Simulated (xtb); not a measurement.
xtb input (GFN1-xTB):

```bash
xtb mol.xyz --gfn 1 --opt tight --chrg 0 --uhf 0
```
mol.xyz:
```
9

C      1.52595049     0.66962465    -0.00514131
C      0.01306672     0.83177596     0.01107469
S     -0.76842299    -0.82795444    -0.00401662
H     -2.04530251    -0.41196503     0.01342695
H     -0.30620621     1.36414052     0.90638732
H     -0.32262366     1.38796375    -0.86351038
H      2.00875442     1.64843170     0.00355520
H      1.87121493     0.11325855     0.86772264
H      1.85482770     0.13703792    -0.89891611
```

Output:

```
-----------------------------------------------------------
     |                   =====================                   |
     |                           x T B                           |
     |                   =====================                   |
     |                         S. Grimme                         |
     |          Mulliken Center for Theoretical Chemistry        |
     |                    University of Bonn                     |
      -----------------------------------------------------------

   xtb is free software: you can redistribute it and/or modify it under
   the terms of the GNU Lesser General Public License as published by
   the Free Software Foundation, either version 3 of the License, or
   (at your option) any later version.

   xtb is distributed in the hope that it will be useful,
   but WITHOUT ANY WARRANTY; without even the implied warranty of
   MERCHANTABILITY or FITNESS FOR A PARTICULAR PURPOSE.  See the
   GNU Lesser General Public License for more details.

   Cite this work as:
   * C. Bannwarth, E. Caldeweyher, S. Ehlert, A. Hansen, P. Pracht,
     J. Seibert, S. Spicher, S. Grimme, WIREs Comput. Mol. Sci., 2020, 11,
     e01493. DOI: 10.1002/wcms.1493

   for GFN2-xTB:
   * C. Bannwarth, S. Ehlert and S. Grimme., J. Chem. Theory Comput., 2019,
     15, 1652-1671. DOI: 10.1021/acs.jctc.8b01176
   for GFN1-xTB:
   * S. Grimme, C. Bannwarth, P. Shushkov, J. Chem. Theory Comput., 2017,
     13, 1989-2009. DOI: 10.1021/acs.jctc.7b00118
   for GFN0-xTB:
   * P. Pracht, E. Caldeweyher, S. Ehlert, S. Grimme, ChemRxiv, 2019, preprint.
     DOI: 10.26434/chemrxiv.8326202.v1
   for GFN-FF:
   * S. Spicher and S. Grimme, Angew. Chem. Int. Ed., 2020, 59, 15665-15673.
     DOI: 10.1002/anie.202004239

   for ALPB and GBSA implicit solvation:
   * S. Ehlert, M. Stahn, S. Spicher, S. Grimme, J. Chem. Theory Comput.,
     2021, 17, 4250-4261. DOI: 10.1021/acs.jctc.1c00471

   for ddCOSMO and CPCM-X implicit solvation:
   * M. Stahn, S. Ehlert, S. Grimme, J. Phys. Chem. A,
     2023, XX, XXXX-XXXX. DOI: 10.1021/acs.jpca.3c04382

   for DFT-D4:
   * E. Caldeweyher, C. Bannwarth and S. Grimme, J. Chem. Phys., 2017,
     147, 034112. DOI: 10.1063/1.4993215
   * E. Caldeweyher, S. Ehlert, A. Hansen, H. Neugebauer, S. Spicher,
     C. Bannwarth and S. Grimme, J. Chem. Phys., 2019, 150, 154122.
     DOI: 10.1063/1.5090222
   * E. Caldeweyher, J.-M. Mewes, S. Ehlert and S. Grimme, Phys. Chem. Chem. Phys.
     2020, 22, 8499-8512. DOI: 10.1039/D0CP00502A

   for sTDA-xTB:
   * S. Grimme and C. Bannwarth, J. Chem. Phys., 2016, 145, 054103.
     DOI: 10.1063/1.4959605

   in the mass-spec context:
   * V. Asgeirsson, C. Bauer and S. Grimme, Chem. Sci., 2017, 8, 4879.
[...]
          |                Property Printout                |
           -------------------------------------------------

    * Orbital Energies and Occupations

         #    Occupation            Energy/Eh            Energy/eV
      -------------------------------------------------------------
         1        2.0000           -0.8479559             -23.0741
         2        2.0000           -0.6480773             -17.6351
         3        2.0000           -0.6083730             -16.5547
         4        2.0000           -0.5521884             -15.0258
         5        2.0000           -0.5470864             -14.8870
         6        2.0000           -0.5134441             -13.9715
         7        2.0000           -0.4889534             -13.3051
         8        2.0000           -0.4883528             -13.2888
         9        2.0000           -0.4673794             -12.7180
        10        2.0000           -0.3916850             -10.6583 (HOMO)
        11                         -0.1738467              -4.7306 (LUMO)
        12                         -0.1298231              -3.5327
        13                         -0.1221178              -3.3230
        14                         -0.0984877              -2.6800
        15                         -0.0766598              -2.0860
        16                         -0.0586081              -1.5948
        17                         -0.0515963              -1.4040
        18                         -0.0473639              -1.2888
        19                         -0.0152572              -0.4152
        20                         -0.0144177              -0.3923
        21                         -0.0079113              -0.2153
       ...                                ...                  ...
        29                          0.4909468              13.3593
      -------------------------------------------------------------
                  HL-Gap            0.2178383 Eh            5.9277 eV
             Fermi-level           -0.2827659 Eh           -7.6945 eV

  Mulliken/CM5 charges         n(s)   n(p)   n(d)
     1C    -0.08329 -0.23205   1.006  3.077  0.000
     2C     0.02452 -0.07147   1.030  2.945  0.000
     3S    -0.19466 -0.28582   1.917  4.284 -0.007
     4H     0.12168  0.19078   0.878  0.000  0.000
     5H     0.01868  0.07393   0.981  0.000  0.000
     6H     0.01868  0.07393   0.981  0.000  0.000
     7H     0.02839  0.07964   0.972  0.000  0.000
     8H     0.03300  0.08552   0.967  0.000  0.000
     9H     0.03300  0.08552   0.967  0.000  0.000

Wiberg/Mayer (AO) data.
largest (>0.10) Wiberg bond orders for each atom

 ---------------------------------------------------------------------------
     #   Z sym  total        # sym  WBO       # sym  WBO       # sym  WBO
 ---------------------------------------------------------------------------
     1   6 C    3.997 --     2 C    1.027     8 H    0.987     9 H    0.987
                             7 H    0.985
     2   6 C    3.988 --     1 C    1.027     6 H    0.987     5 H    0.987
                             3 S    0.984
     3  16 S    2.009 --     2 C    0.984     4 H    0.979
     4   1 H    0.993 --     3 S    0.979
     5   1 H    1.015 --     2 C    0.987
     6   1 H    1.015 --     2 C    0.987
     7   1 H    1.005 --     1 C    0.985
     8   1 H    1.006 --     1 C    0.987
     9   1 H    1.006 --     1 C    0.987
 ---------------------------------------------------------------------------

Topologies differ in total number of bonds
Writing topology from bond orders to xtbtopo.mol

 dipole moment from electron density (au)
     X       Y       Z
  -0.1913   0.5465   0.0091  total (Debye):    1.472

           -------------------------------------------------
          |                Geometry Summary                 |
           -------------------------------------------------

      molecular mass/u    :       62.1339037
   center of mass at/Å    :       -0.0409128      -0.0678380      -0.0005336
  moments of inertia/u·Å² :        0.1776149E+02   0.9120888E+02   0.1026388E+03
rotational constants/cm⁻¹ :        0.9491115E+00   0.1848245E+00   0.1642422E+00

 * 7 selected distances

     #   Z          #   Z                                           value/Å
     1   6 C        2   6 C                                       1.5207874 (max)
     3  16 S        4   1 H                                       1.3292881
     2   6 C        5   1 H                                       1.0933954
     2   6 C        6   1 H                                       1.0933954
     1   6 C        7   1 H                                       1.0911935
     1   6 C        8   1 H                                       1.0904848 (min)
     1   6 C        9   1 H                                       1.0904848

 * 3 distinct bonds (by element types)

   Z      Z             #   av. dist./Å        max./Å        min./Å
   1 H    6 C           5     1.0917908     1.0933954     1.0904848
   6 C    6 C           1     1.5207874     1.5207874     1.5207874
   1 H   16 S           1     1.3292881     1.3292881     1.3292881

optimized geometry written to: xtbopt.xyz

           -------------------------------------------------
          | TOTAL ENERGY              -11.157218192345 Eh   |
          | GRADIENT NORM               0.000091185469 Eh/α |
          | HOMO-LUMO GAP               5.927680899822 eV   |
           -------------------------------------------------

------------------------------------------------------------------------
------------------------------------------------------------------------
 total:
Note: The following floating-point exceptions are signalling: IEEE_DENORMAL
normal termination of xtb
 SCF:
 ANC optimizer:
```
